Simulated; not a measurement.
# SiN+ (triplet): from Hartree-Fock to the top rungs at distance Si1–N2 = 4.918 Å, 6-31G

Aim: climb from Hartree-Fock through coupled cluster and multireference methods for SiN+ (triplet) at one geometry and basis, and see what each rung misses.

The runs use an electronic-structure code, Gaussian basis; 6-31G, core rule «outside noble gas», up to 6 orbitals frozen.

To be run: UHF; CCSD(T) on ROHF; CCSD(T) on UHF; BCCD(T) on ROHF; CISD as a restricted active space (open shells left free, so some higher excitations enter); CCSDT(Q) on ROHF; CCSDT(Q) on UHF; CISDTQ; CCSDTQ on ROHF; CCSDTQ on UHF; CASSCF and MRCISD+Q, 4 electrons in 4 orbitals; CASSCF and NEVPT2, 4 electrons in 4 orbitals; CASSCF and MRCISD+Q, 8 electrons in 8 orbitals; CASSCF and NEVPT2, 8 electrons in 8 orbitals; Full CI; Full CI in the symmetry of the determinant.

19 further runs of the same task are left out: 4 for a known fault of the program, 13 that didn't finish, 2 set aside as unsound or not needed. Runs told in other sessions of the task aren't counted.

## (1) The system

The geometry derives from a PBE0/def2-TZVP stationary point (not a proven minimum). One bond is set to the value named and the two fragments are kept rigid.

2 atoms, charge 1, spin multiplicity 3.

Atoms are counted from 1 here; the program's logs count them from 0.

No contacts short enough for the rule that draws bonds.

Geometry (Å):

```xyz
2
NSi
Si    0.0000    0.0000    0.0000
N     0.0000    0.0000    4.9180
```

In the tables R marks a restricted open-shell determinant and U an unrestricted one; 'pair' is the active space of 4 electrons in 4 orbitals; 'valence' is the active space of 8 electrons in 8 orbitals; energies count from the table's Hartree-Fock row.

## (2) UHF

The input, in.yaml:

```yaml
crystal:
  periodic: [false, false, false]
  atoms:
    - {symbol: Si, position_ang: [0.000000, 0.000000, 0.000000]}
    - {symbol: N, position_ang: [0.000000, 0.000000, 4.918000]}
basis:
  gaussian: {orbitals: 6-31G}
total_charge: 1
magnetization: {spin_polarized: true, initial_magnetization: 2}
hamiltonian: {xc: hf}
output: {orbitals: {seedname: orbitals}}
```

On the command line:

```console
$ dft run in.yaml --threads 1 --pin off --events-out ev --progress --plain --max-ram 2393MiB
```

The program printed, shortened:

```text
Functional definition: HF
  name "HF"
  cite "Fock, Z. Phys. 61, 126 (1930) doi:10.1007/BF01340294"
  parent pbe
[...]
272 factors; integrals over basis functions are off by at most 2.4e-4 eV
[...]
mean field -9331.66847740 eV, -342.9324913125 hartree, gradient 3.4e-6 eV, S^2 3.004658; 4 other end points of the search recorded, 0 dependent functions left out
reference -9331.66847740 eV, -342.9324913125 hartree; 11, 9 occupied and 11, 13 virtual orbitals, 272 factors
Total energy: -9331.66847740 eV, -342.9324913125 hartree
```

Wall time 0.36 s (1 thread of Arm Neoverse V1, shared host).

From the report: ⟨S²⟩ of the determinant 3.005 (pure triplet: 2.00). The determinant of HF (⟨S²⟩ 3.00) is far from a pure spin state, so its energy mixes those of several spin states; that is harmless only where they are near-degenerate.

## (3) CCSD(T) on ROHF

The input, in.yaml:

```yaml
crystal:
  periodic: [false, false, false]
  atoms:
    - {symbol: Si, position_ang: [0.000000, 0.000000, 0.000000]}
    - {symbol: N, position_ang: [0.000000, 0.000000, 4.918000]}
basis:
  gaussian: {orbitals: 6-31G}
total_charge: 1
magnetization: {spin_polarized: false, initial_magnetization: 2}
correlation: {method: ccsd_t, electrons: outside_noble_gas}
output: {forces: true}
```

The command is unchanged.

The program printed, shortened:

```text
Functional definition: HF
  name "HF"
  cite "Fock, Z. Phys. 61, 126 (1930) doi:10.1007/BF01340294"
  parent pbe
[...]
272 factors; integrals over basis functions are off by at most 2.4e-4 eV
[...]
mean field -9327.83980396 eV, -342.7917901585 hartree, gradient 8.1e-11 eV, S^2 2.000000; 35 other end points of the search recorded, 0 dependent functions left out
[...]
determinant -9327.83980396 eV, -342.7917901585 hartree, with singles and doubles -9330.31958724 eV, -342.8829205134 hartree
[...]
cycle  25  -7.63378819 eV  change    3.6e-8 eV  update   1.9e-8
perturbative correction -0.00229564 eV, -0.0000843630 hartree
WARN: these amplitudes may be one of several solutions (largest doubles amplitude 0.11, level shift 10.85 eV)
[...]
Total energy: -9333.41371550 eV, -342.9966276295 hartree
Atom 0 at     0.000000     0.000000     0.000000 Å, force    -0.000000    -0.000000     0.003792 eV/Å
Atom 1 at     0.000000     0.000000     4.918000 Å, force     0.000000     0.000000    -0.003792 eV/Å
Dipole moment:    -0.000000    -0.000000    -1.642337 e Å
```

Run time: 3.7 s. Hardware: 1 thread of Arm Neoverse V1, shared host.

From the report: correlation -7.6361 eV; T1 0.388; largest double amplitude 0.11. The report flags that the cluster equations may have other roots.

## (4) CCSD(T) on UHF

in.yaml, as its differences from that of step 3:

```diff
@@ -8,3 +8,3 @@
 total_charge: 1
-magnetization: {spin_polarized: false, initial_magnetization: 2}
+magnetization: {spin_polarized: true, initial_magnetization: 2}
 correlation: {method: ccsd_t, electrons: outside_noble_gas}
```

Same command.

The program printed, shortened:

```text
Functional definition: HF
  name "HF"
  cite "Fock, Z. Phys. 61, 126 (1930) doi:10.1007/BF01340294"
  parent pbe
[...]
272 factors; integrals over basis functions are off by at most 2.4e-4 eV
[...]
mean field -9331.66847740 eV, -342.9324913125 hartree, gradient 6.5e-7 eV, S^2 3.004658; 18 other end points of the search recorded, 0 dependent functions left out
[...]
cycle   1  -1.75065014 eV  change   -7.3e-7 eV  update   2.9e-6
[...]
cycle   8  -1.75065048 eV  change  -5.9e-10 eV  update   1.3e-9
perturbative correction -0.00580934 eV, -0.0002134893 hartree
[...]
Total energy: -9333.42493723 eV, -342.9970400205 hartree
Atom 0 at     0.000000     0.000000     0.000000 Å, force    -0.000000     0.000000     0.018967 eV/Å
Atom 1 at     0.000000     0.000000     4.918000 Å, force    -0.000000     0.000000    -0.018967 eV/Å
Dipole moment:     0.000000     0.000000    -1.606987 e Å
```

It took 2.1 s on 1 thread of Arm Neoverse V1, shared host.

From the report: ⟨S²⟩ of the determinant 3.005 (pure triplet: 2.00); correlation -1.7565 eV; T1 0.004; largest double amplitude 0.12. The determinant of CCSD(T) (⟨S²⟩ 3.00) is far from a pure spin state, so its energy mixes those of several spin states; high orders of coupled cluster remove much of that, low ones don't.

## (5) BCCD(T) on ROHF

The input, in.yaml:

```yaml
crystal:
  periodic: [false, false, false]
  atoms:
    - {symbol: Si, position_ang: [0.000000, 0.000000, 0.000000]}
    - {symbol: N, position_ang: [0.000000, 0.000000, 4.918000]}
basis:
  gaussian: {orbitals: 6-31G}
total_charge: 1
magnetization: {spin_polarized: false, initial_magnetization: 2}
correlation: {method: bccd_t, electrons: outside_noble_gas}
```

Same command.

The program printed, shortened:

```text
Functional definition: HF
  name "HF"
  cite "Fock, Z. Phys. 61, 126 (1930) doi:10.1007/BF01340294"
  parent pbe
[...]
272 factors; integrals over basis functions are off by at most 2.4e-4 eV
[...]
mean field -9327.83980396 eV, -342.7917901585 hartree, gradient 8.1e-11 eV, S^2 2.000000; 35 other end points of the search recorded, 0 dependent functions left out
[...]
determinant -9327.83980396 eV, -342.7917901585 hartree, with singles and doubles -9330.31958724 eV, -342.8829205134 hartree
[...]
reference -9325.77763167 eV, -342.7160067248 hartree; 5, 3 occupied and 11, 13 virtual orbitals, 272 factors
second order -5.14753726 eV of doubles, -0.14208199 eV of singles
cycle   1  -7.88584498 eV  change   -2.5e-1 eV  update   6.2e-2
[...]
cycle  25  -7.63582976 eV  change    4.0e-6 eV  update   1.3e-6
perturbative correction -0.00646825 eV, -0.0002377039 hartree
WARN: these amplitudes may be one of several solutions (largest doubles amplitude 0.11, level shift 10.85 eV)
Total energy: -9333.41992968 eV, -342.9968559965 hartree
```

Wall time 3.6 s (1 thread of Arm Neoverse V1, shared host).

From the report: correlation -7.6423 eV; largest double amplitude 0.11. The report flags that the cluster equations may have other roots.

## (6) CISD as a restricted active space (open shells left free, so some higher excitations enter)

in.yaml, as its differences from that of step 5:

```diff
@@ -9,2 +9,2 @@
 magnetization: {spin_polarized: false, initial_magnetization: 2}
-correlation: {method: bccd_t, electrons: outside_noble_gas}
+correlation: {active_space: {ras: {orbitals: [3, 2, 11], electrons: 8, max_holes: 2, max_particles: 2}, fixed_orbitals: true}}
```

Same command.

The program printed, shortened:

```text
Functional definition: HF
  name "HF"
  cite "Fock, Z. Phys. 61, 126 (1930) doi:10.1007/BF01340294"
  parent pbe
[...]
272 factors; integrals over basis functions are off by at most 2.4e-4 eV
[...]
mean field -9327.83980396 eV, -342.7917901585 hartree, gradient 1.1e-6 eV, S^2 2.000000; 32 other end points of the search recorded, 0 dependent functions left out
reference -9327.83980396 eV, -342.7917901585 hartree; 11, 9 occupied and 11, 13 virtual orbitals, 272 factors
state -9332.05776437 eV, -342.9467973448 hartree
Total energy: -9332.05776437 eV, -342.9467973448 hartree
```

Run time: 1.4 s. Hardware: 1 thread of Arm Neoverse V1, shared host.

From the report: 2,662 determinants.

## (7) CCSDT(Q) on ROHF

in.yaml, as its differences from that of step 6:

```diff
@@ -9,2 +9,2 @@
 magnetization: {spin_polarized: false, initial_magnetization: 2}
-correlation: {active_space: {ras: {orbitals: [3, 2, 11], electrons: 8, max_holes: 2, max_particles: 2}, fixed_orbitals: true}}
+correlation: {method: ccsdt_q, electrons: outside_noble_gas}
```

The command is unchanged.

The program printed:

```text
Functional definition: HF
  name "HF"
  cite "Fock, Z. Phys. 61, 126 (1930) doi:10.1007/BF01340294"
  parent pbe
  exchange = exact_x
  correlation = 0
427 factors; integrals over basis functions are off by at most 5.2e-8 eV
mean field evaluation 1: about -9315.0101 eV, gradient 3.5e1 eV
mean field evaluation 2: about -9315.0651 eV, gradient 3.5e1 eV
mean field evaluation 4: about -9316.3787 eV, gradient 2.7e1 eV
mean field evaluation 8: about -9316.3787 eV, gradient 2.7e1 eV
mean field evaluation 16: about -9325.7776 eV, gradient 2.3e-6 eV
mean field evaluation 32: about -9314.7951 eV, gradient 3.6e1 eV
mean field evaluation 64: about -9327.8398 eV, gradient 1.4e-2 eV
mean field evaluation 96: about -9327.8046 eV, gradient 1.8e-1 eV
mean field evaluation 128: about -9327.8398 eV, gradient 1.3e-2 eV
mean field evaluation 160: about -9322.8186 eV, gradient 2.5e1 eV
mean field evaluation 192: about -9323.8375 eV, gradient 1.5e1 eV
mean field evaluation 224: about -9327.7689 eV, gradient 5.1e-6 eV
mean field evaluation 256: about -9327.8206 eV, gradient 1.0e-1 eV
mean field evaluation 288: about -9327.7793 eV, gradient 1.7e-1 eV
mean field evaluation 320: about -9327.8381 eV, gradient 1.7e-6 eV
mean field evaluation 352: about -9327.8365 eV, gradient 4.5e-1 eV
mean field evaluation 384: about -9327.3553 eV, gradient 5.8e0 eV
mean field evaluation 416: about -9327.8398 eV, gradient 1.1e-2 eV
mean field evaluation 448: about -9327.7669 eV, gradient 5.6e-1 eV
mean field evaluation 480: about -9327.8381 eV, gradient 7.9e-4 eV
mean field evaluation 512: about -9327.1733 eV, gradient 1.0e1 eV
mean field evaluation 544: about -9327.7448 eV, gradient 4.4e-1 eV
mean field evaluation 576: about -9327.8185 eV, gradient 6.3e-3 eV
mean field evaluation 608: about -9327.8381 eV, gradient 9.1e-7 eV
mean field evaluation 640: about -9327.7474 eV, gradient 1.2e0 eV
mean field evaluation 672: about -9327.7695 eV, gradient 1.4e-1 eV
mean field evaluation 704: about -9327.7145 eV, gradient 5.8e-3 eV
mean field evaluation 736: about -9327.7655 eV, gradient 4.3e0 eV
mean field evaluation 768: about -9327.8381 eV, gradient 6.6e-4 eV
mean field evaluation 800: about -9327.7689 eV, gradient 7.5e-2 eV
mean field evaluation 832: about -9327.7275 eV, gradient 5.0e-3 eV
mean field evaluation 864: about -9323.1234 eV, gradient 6.1e0 eV
mean field evaluation 896: about -9327.1687 eV, gradient 1.0e1 eV
mean field evaluation 928: about -9327.8398 eV, gradient 8.4e-2 eV
mean field evaluation 960: about -9327.8185 eV, gradient 3.1e-2 eV
mean field evaluation 992: about -9327.7737 eV, gradient 8.4e-4 eV
mean field evaluation 1024: about -9327.7587 eV, gradient 1.2e0 eV
mean field evaluation 1056: about -9327.7689 eV, gradient 5.8e-4 eV
mean field evaluation 1088: about -9327.7126 eV, gradient 4.8e-4 eV
mean field evaluation 1120: about -9327.7274 eV, gradient 7.7e-2 eV
mean field evaluation 1152: about -9322.8318 eV, gradient 7.4e0 eV
mean field evaluation 1184: about -9323.4972 eV, gradient 2.4e-3 eV
mean field evaluation 1216: about -9327.3861 eV, gradient 4.3e0 eV
mean field evaluation 1248: about -9327.8161 eV, gradient 2.3e-1 eV
mean field evaluation 1280: about -9327.8381 eV, gradient 1.8e-4 eV
mean field evaluation 1312: about -9327.4985 eV, gradient 2.8e0 eV
mean field evaluation 1344: about -9327.7145 eV, gradient 2.4e-4 eV
mean field evaluation 1376: about -9327.7539 eV, gradient 9.8e-1 eV
mean field evaluation 1408: about -9327.7274 eV, gradient 5.2e-2 eV
mean field evaluation 1440: about -9323.8368 eV, gradient 5.6e-1 eV
mean field evaluation 1472: about -9326.3948 eV, gradient 2.0e1 eV
mean field evaluation 1504: about -9327.7120 eV, gradient 1.6e-1 eV
mean field evaluation 1536: about -9327.7700 eV, gradient 1.2e-4 eV
mean field evaluation 1568: about -9326.8659 eV, gradient 5.4e0 eV
mean field evaluation 1600: about -9327.8396 eV, gradient 8.2e-2 eV
mean field evaluation 1632: about -9327.8381 eV, gradient 5.2e-4 eV
mean field evaluation 1664: about -9327.8392 eV, gradient 1.5e-1 eV
mean field evaluation 1696: about -9327.7689 eV, gradient 4.2e-1 eV
mean field evaluation 1728: about -9323.0546 eV, gradient 6.3e0 eV
mean field evaluation 1760: about -9327.6302 eV, gradient 2.7e0 eV
mean field evaluation 1792: about -9327.7737 eV, gradient 1.1e-3 eV
mean field evaluation 1824: about -9327.6468 eV, gradient 2.1e0 eV
mean field evaluation 1856: about -9327.8381 eV, gradient 9.9e-3 eV
mean field evaluation 1888: about -9327.8185 eV, gradient 1.1e-3 eV
mean field evaluation 1920: about -9327.8185 eV, gradient 2.7e-3 eV
mean field evaluation 1952: about -9327.7670 eV, gradient 5.2e-1 eV
mean field evaluation 1984: about -9327.7143 eV, gradient 1.3e-1 eV
mean field evaluation 2016: about -9323.4622 eV, gradient 6.0e-1 eV
mean field evaluation 2048: about -9326.9525 eV, gradient 8.7e0 eV
mean field evaluation 2080: about -9327.7700 eV, gradient 1.9e-2 eV
mean field evaluation 2112: about -9327.7016 eV, gradient 1.6e0 eV
mean field evaluation 2144: about -9327.8398 eV, gradient 1.6e-2 eV
mean field evaluation 2176: about -9327.8395 eV, gradient 2.0e-1 eV
mean field evaluation 2208: about -9327.5451 eV, gradient 2.7e0 eV
mean field evaluation 2240: about -9327.7275 eV, gradient 1.1e-2 eV
mean field evaluation 2272: about -9327.7126 eV, gradient 6.2e-4 eV
mean field evaluation 2304: about -9327.7092 eV, gradient 1.6e0 eV
mean field evaluation 2336: about -9327.7126 eV, gradient 3.0e-3 eV
mean field evaluation 2368: about -9327.7484 eV, gradient 9.0e-1 eV
mean field evaluation 2400: about -9327.7125 eV, gradient 2.8e-2 eV
mean field evaluation 2432: about -9327.8397 eV, gradient 8.4e-2 eV
mean field evaluation 2464: about -9327.8185 eV, gradient 3.4e-4 eV
mean field evaluation 2496: about -9327.7695 eV, gradient 1.3e-1 eV
mean field evaluation 2528: about -9323.4940 eV, gradient 8.6e-1 eV
mean field evaluation 2560: about -9327.7145 eV, gradient 6.2e-3 eV
mean field evaluation 2592: about -9327.0977 eV, gradient 5.2e0 eV
mean field evaluation 2624: about -9327.7700 eV, gradient 6.0e-4 eV
mean field evaluation 2656: about -9327.7145 eV, gradient 3.1e-2 eV
mean field evaluation 2688: about -9327.8398 eV, gradient 2.0e-3 eV
mean field evaluation 2720: about -9327.8380 eV, gradient 1.4e-1 eV
mean field evaluation 2752: about -9327.8185 eV, gradient 9.4e-3 eV
mean field evaluation 2784: about -9327.7700 eV, gradient 2.9e-2 eV
mean field evaluation 2816: about -9327.3808 eV, gradient 4.3e0 eV
mean field evaluation 2848: about -9327.8181 eV, gradient 1.3e-1 eV
mean field evaluation 2880: about -9327.8381 eV, gradient 2.0e-4 eV
mean field evaluation 2912: about -9327.6586 eV, gradient 4.8e0 eV
mean field evaluation 2944: about -9327.7575 eV, gradient 1.2e0 eV
mean field evaluation 2976: about -9327.7698 eV, gradient 9.6e-2 eV
mean field evaluation 3008: about -9327.7145 eV, gradient 2.5e-2 eV
mean field evaluation 3040: about -9323.8368 eV, gradient 6.7e-1 eV
mean field -9327.83981610 eV, -342.7917906047 hartree, gradient 4.0e-11 eV, S^2 2.000000; 35 other end points of the search recorded, 0 dependent functions left out
[... 10 lines left out ...]
determinant -9327.83981610 eV, -342.7917906047 hartree, with singles and doubles -9330.31959584 eV, -342.8829208292 hartree
determinant -9327.83810554 eV, -342.7917277427 hartree, with singles and doubles -9330.31794478 eV, -342.8828601539 hartree
determinant -9327.81854484 eV, -342.7910089004 hartree, with singles and doubles -9330.33436070 eV, -342.8834634279 hartree
determinant -9327.77367037 eV, -342.7893597941 hartree, with singles and doubles -9330.30260311 eV, -342.8822963579 hartree
determinant -9327.77002429 eV, -342.7892258031 hartree, with singles and doubles -9330.31772727 eV, -342.8828521608 hartree
determinant -9327.76891327 eV, -342.7891849740 hartree, with singles and doubles -9330.30809638 eV, -342.8824982318 hartree
determinant -9327.72746535 eV, -342.7876617909 hartree, with singles and doubles -9330.26725096 eV, -342.8809971904 hartree
determinant -9327.71449318 eV, -342.7871850724 hartree, with singles and doubles -9330.25351490 eV, -342.8804923995 hartree
determinant -9327.71255896 eV, -342.7871139911 hartree, with singles and doubles -9330.28032363 eV, -342.8814776024 hartree
determinant -9325.77762343 eV, -342.7160064220 hartree, with singles and doubles -9331.52309996 eV, -342.9271487899 hartree
determinant -9325.77762343 eV, -342.7160064220 hartree, with singles and doubles -9333.41145410 eV, -342.9965445248 hartree
determinant -9324.85284661 eV, -342.6820215007 hartree, with singles and doubles -9331.57877837 eV, -342.9291949338 hartree
determinant -9324.85284661 eV, -342.6820215007 hartree, with singles and doubles -9333.41015535 eV, -342.9964967966 hartree
unrestricted determinant -9331.66849172 eV, -342.9324918387 hartree, S^2 3.0047
6 core orbitals not correlated: weight in the atoms' cores, before any rotation towards them, 1.000 or more for the frozen orbitals, at most 0.000 for the correlated occupied ones
[... 1 line left out ...]
second order -5.14761929 eV of doubles, -0.14208374 eV of singles
[... 299 lines left out ...]
the amplitudes didn't converge, or were refused; trying again from first-order amplitudes
[... 299 lines left out ...]
Error: not converged in 300 cycles: update norm 2.442e-4, energy change -5.420e-3 eV, smallest ratio of the change in the update to the step in singles and doubles: 8.1e-4
```

Run time: 20 s. Hardware: 1 thread of Arm Neoverse V1, shared host.

The run did not converge; it gives no energy for the table.

## (8) CCSDT(Q) on UHF

in.yaml, as its differences from that of step 7:

```diff
@@ -8,3 +8,3 @@
 total_charge: 1
-magnetization: {spin_polarized: false, initial_magnetization: 2}
+magnetization: {spin_polarized: true, initial_magnetization: 2}
 correlation: {method: ccsdt_q, electrons: outside_noble_gas}
```

Same command.

The program printed, shortened:

```text
Functional definition: HF
  name "HF"
  cite "Fock, Z. Phys. 61, 126 (1930) doi:10.1007/BF01340294"
  parent pbe
[...]
427 factors; integrals over basis functions are off by at most 5.2e-8 eV
[...]
mean field -9331.66849172 eV, -342.9324918387 hartree, gradient 1.1e-6 eV, S^2 3.004658; 16 other end points of the search recorded, 0 dependent functions left out
[...]
reference -9331.66849172 eV, -342.9324918387 hartree; 5, 3 occupied and 11, 13 virtual orbitals, 427 factors
second order -1.21422315 eV of doubles, -0.00000000 eV of singles
cycle   1  -1.55435496 eV  change   -3.4e-1 eV  update   5.5e-2
[...]
cycle  11  -1.75815438 eV  change   -3.1e-9 eV  update   9.4e-7
perturbative correction -0.00015346 eV, -0.0000056397 hartree
Total energy: -9333.42679957 eV, -342.9971084602 hartree
```

Wall time 7.5 s (1 thread of Arm Neoverse V1, shared host).

From the report: ⟨S²⟩ of the determinant 3.005 (pure triplet: 2.00); correlation -1.7583 eV; T1 0.004; largest double amplitude 0.12. The determinant of CCSDT(Q) (⟨S²⟩ 3.00) is far from a pure spin state, so its energy mixes those of several spin states; high orders of coupled cluster remove much of that, low ones don't.

## (9) CISDTQ

The input, in.yaml:

```yaml
crystal:
  periodic: [false, false, false]
  atoms:
    - {symbol: Si, position_ang: [0.000000, 0.000000, 0.000000]}
    - {symbol: N, position_ang: [0.000000, 0.000000, 4.918000]}
basis:
  gaussian: {orbitals: 6-31G}
total_charge: 1
magnetization: {spin_polarized: false, initial_magnetization: 2}
correlation: {active_space: {ras: {orbitals: [3, 2, 11], electrons: 8, max_holes: 4, max_particles: 4}, fixed_orbitals: true}}
```

Launched as before.

The program printed, shortened:

```text
Functional definition: HF
  name "HF"
  cite "Fock, Z. Phys. 61, 126 (1930) doi:10.1007/BF01340294"
  parent pbe
[...]
272 factors; integrals over basis functions are off by at most 2.4e-4 eV
[...]
mean field -9327.83980396 eV, -342.7917901585 hartree, gradient 1.1e-6 eV, S^2 2.000000; 32 other end points of the search recorded, 0 dependent functions left out
reference -9327.83980396 eV, -342.7917901585 hartree; 11, 9 occupied and 11, 13 virtual orbitals, 272 factors
state -9333.39740723 eV, -342.9960283117 hartree
Total energy: -9333.39740723 eV, -342.9960283117 hartree
```

Wall time 3.8 s (1 thread of Arm Neoverse V1, shared host).

From the report: 142,534 determinants.

(Part 1 of 3 ends here.)
